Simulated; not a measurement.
According to plane-wave PAW LDA, Al in the fcc (Cu type) structure (Fm-3m) relaxes to a = 3.984 Å. Al has 12 nearest neighbours from 2.82 Å (cuboctahedral).

Electronic character: metallic (no gap).

An equation-of-state fit gives a bulk modulus of 83.0 GPa. The relaxed-ion elastic constants in GPa are C11 = 122, C12 = 65.1, C44 = 35.9. The elastic constants imply a Debye temperature near 451 K.

Measured, for comparison: a (Å) 4.018 [static lattice; 0 K; as given in Daniel Mejia-Rodriguez, S. B. Trickey, Physical review. B. (2018), arXiv:1807.09216] against 3.984; B₀ (GPa) 80.8 [static lattice; 0 K; as given in H. Levämäki, M. P. J. Punkkinen, K. Kokko et al., Physical Review B (2014), arXiv:1402.3671] against 83.0; C11 (GPa) 114 [0 K or low temperature; 0 K; as given in Changle Li, Song Lu, Levente Vitos, Scripta Materialia (2021), arXiv:2102.01972] against 122. The calculation is for a static lattice.

The cell was relaxed with LDA under the symmetry of its start. As this level gives no gap, shear constants depend on the k-mesh and smearing (Fermi–Dirac, 0.1 eV here).

Potentials: the later of the program's two PAW sets.
